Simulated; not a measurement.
**AlH₃O (singlet): inputs that go wrong**

3 inputs are run for AlH₃O (singlet) as typed; the log has to tell whether the result can be used and what must change.

Computed with an electronic-structure code, Gaussian basis. Level: the settings change from run to run.

30 further runs of the same task are left out: 11 for a known fault of the program, 7 that didn't finish, 12 set aside as unsound or not needed.

## Step 1: What is computed

The geometry is a PBE0/def2-TZVP stationary point (not a proven minimum) of the parent state, kept for this charge and spin.

5 atoms, charge 0, spin multiplicity 1.

Atoms are counted from 1 here; the program's logs count them from 0.

Bond lengths: Al1–O2 1.705 Å, Al1–H3 1.840 Å, Al1–H4 1.840 Å, O2–H5 0.954 Å. Angles: O2–Al1–H3 78.2°, O2–Al1–H4 78.2°, H3–Al1–H4 156.4°, Al1–O2–H5 180.0°.

## Step 2: Input 1

The input, in.yaml:

```yaml
crystal:
  periodic: [false, false, false]
  atoms:
    - {symbol: Al, position_ang: [0.000000, 0.000000, 0.667829]}
    - {symbol: O, position_ang: [0.000000, 0.000000, -1.037569]}
    - {symbol: H, position_ang: [0.000000, 1.801583, 0.292106]}
    - {symbol: H, position_ang: [0.000000, -1.801583, 0.292106]}
    - {symbol: H, position_ang: [0.000000, 0.000000, -1.991619]}
basis:
  gaussian: {orbitals: "6-31G*"}
magnetization: {spin_polarized: false, initial_magnetization: 1}
correlation: {method: sc_nevpt2, electrons: outside_noble_gas, active_space: {window: {electrons: 2, orbitals: 6}}}
```

The run is started by

```console
dft run in.yaml --threads 1 --pin off --events-out ev --progress --plain --max-ram 2393MiB
```

Output:

```text
Error: a molecule whose nuclei and cores have a total charge of 24 cannot have a net charge of 0 together with 1 unpaired electrons
```

Run time: 0.03 s. Hardware: 1 thread of Arm Neoverse V1, shared host.

**Diagnosis.** The run was refused. The number of unpaired electrons doesn't fit the electron count. Cure: make charge and initial_magnetization agree.

## Step 3: Input 2

The input, in.yaml:

```yaml
crystal:
  periodic: [false, false, false]
  atoms:
    - {symbol: Al, position_ang: [0.000000, 0.000000, 0.667829]}
    - {symbol: O, position_ang: [0.000000, 0.000000, -1.037569]}
    - {symbol: H, position_ang: [0.000000, 1.801583, 0.292106]}
    - {symbol: H, position_ang: [0.000000, -1.801583, 0.292106]}
    - {symbol: H, position_ang: [0.000000, 0.000000, -1.991619]}
basis:
  gaussian: {orbitals: cc-pVDZ}
magnetization: {spin_polarized: true, initial_magnetization: 1}
correlation: {method: ccsd_t, electrons: valence}
output: {forces: true}
```

Launched as before.

Output:

```text
Error: a molecule whose nuclei and cores have a total charge of 24 cannot have a net charge of 0 together with 1 unpaired electrons
```

Run time: 0.03 s. Hardware: 1 thread of Arm Neoverse V1, shared host.

**Diagnosis.** The run was refused. The number of unpaired electrons doesn't fit the electron count. Cure: make charge and initial_magnetization agree.

## Step 4: Input 3

The input, in.yaml:

```yaml
crystal:
  periodic: [false, false, false]
  atoms:
    - {symbol: Al, position_ang: [0.000000, 0.000000, 0.667829]}
    - {symbol: O, position_ang: [0.000000, 0.000000, -1.037569]}
    - {symbol: H, position_ang: [0.000000, 1.801583, 0.292106]}
    - {symbol: H, position_ang: [0.000000, -1.801583, 0.292106]}
    - {symbol: H, position_ang: [0.000000, 0.000000, -1.991619]}
basis:
  gaussian: {orbitals: def2-mTZVP}
correlation: {active_space: {window: {electrons: 2, orbitals: 2}, states: [{multiplicity: 1, irrep: Sigma, weights: [1]}]}}
accuracy: high
```

The command is unchanged.

Output:

```text
Functional definition: HF
  name "HF"
  cite "Fock, Z. Phys. 61, 126 (1930) doi:10.1007/BF01340294"
  parent pbe
  exchange = exact_x
  correlation = 0
1060 factors; integrals over basis functions are off by at most 3.9e-9 eV
mean field evaluation 1: about -8661.9544 eV, gradient 4.4e1 eV
mean field evaluation 2: about -8661.9563 eV, gradient 4.4e1 eV
mean field evaluation 4: about -8665.6361 eV, gradient 2.1e0 eV
mean field evaluation 8: about -8665.6604 eV, gradient 6.8e-2 eV
mean field -8665.66038795 eV, -318.4571454617 hartree, gradient 3.7e-8 eV, S^2 0.000000; 0 other end points of the search recorded, 0 dependent functions left out
reference -8665.66038795 eV, -318.4571454617 hartree; 12, 12 occupied and 43, 43 virtual orbitals, 1060 factors
Error: the irrep Sigma is not accepted for these orbitals, which take A1, B1, B2, A2, or 1 to 4
```

It took 0.63 s on 1 thread of Arm Neoverse V1, shared host.

**Diagnosis.** The run stopped with an error. The symmetry label isn't in the molecule's group. To mend it, name an irrep that the log lists.

## Step 5: How the runs ended

| input | level | ended | cause | time |
| --- | --- | --- | --- | --- |
| 1 | NEVPT2(2,6)/6-31G* | refused | the number of unpaired electrons doesn't fit the electron count | 0.03 s |
| 2 | CCSD(T) on UHF/cc-pVDZ | refused | the number of unpaired electrons doesn't fit the electron count | 0.03 s |
| 3 | CASSCF(2,2)/def2-mTZVP | stopped by an error | the symmetry label isn't in the molecule's group | 0.63 s |

2 refused, 1 stopped by an error.
